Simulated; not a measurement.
With the unnamed program at the r²SCAN+D4 level (PAW), WSe$_{2}$ in the hexagonal phase (P6_3/mmc; W on 2c, Se on 4f) relaxes to a = 3.303 Å, c = 13.227 Å. W has 6 nearest neighbours from 2.53 Å (trigonal prismatic); Se has 3 nearest neighbours from 2.53 Å (trigonal pyramidal). Against the elements it lies at -0.62 eV/atom, with no fitted shifts.

It is gapped at this level: 1.17 eV (indirect). The valence maximum lies at Γ and the conduction minimum on the K–Γ line, 46 % of the way from K (6 equivalent valleys). HSE06 on the same cell gives 1.53 eV. Gap from r²SCAN+D4 with spin–orbit coupling: 1.09 eV. The electron mass is 0.47, 0.47, 0.58 mₑ (principal values). The hole mass is 0.80, 0.80, 0.95 mₑ (principal values).

The bulk modulus is 34.6 GPa. The relaxed-ion elastic constants in GPa are C11 = 200, C12 = 41.6, C13 = 9.3, C33 = 43.1, C44 = 14.3. The elastic constants imply a Debye temperature near 238 K. Perturbation theory gives ε∞ = 14.4 (xx = yy), 6.14 (zz). Letting the ions move raises it to ε0 = 14.5 (xx = yy), 6.17 (zz). Born charges are W -0.91, Se +0.45 e. Without the LO–TO term the highest mode at Γ lies at 310 cm⁻¹. Bader charges are W +1.18, Se -0.59 e.

Measured, for comparison: gap (eV) 1.20 [bulk 2H; room temperature; as given in Carlos M. O. Bastos, Rafael Besse, Juarez L. F. Da Silva et al., Physical Review Materials (2019), arXiv:1903.08112] against 1.17 (1.09 with spin–orbit coupling); HSE06 1.53; a (Å) 3.282 [room temperature; 300 K; as given in arXiv:1605.07067] against 3.303; c (Å) 12.960 [room temperature; 300 K; as given in arXiv:1605.07067] against 13.227. The calculation is for a static lattice.

Symmetry was held in the r²SCAN+D4 relaxation; of distortions, only those at the zone centre were tested. No spin polarisation was allowed. The references are the lowest solids computed at this level, not always the standard phases. Scalar-relativistic: spin–orbit coupling is off unless named, which matters more the heavier the elements.

Potentials: the later of the program's two PAW sets.
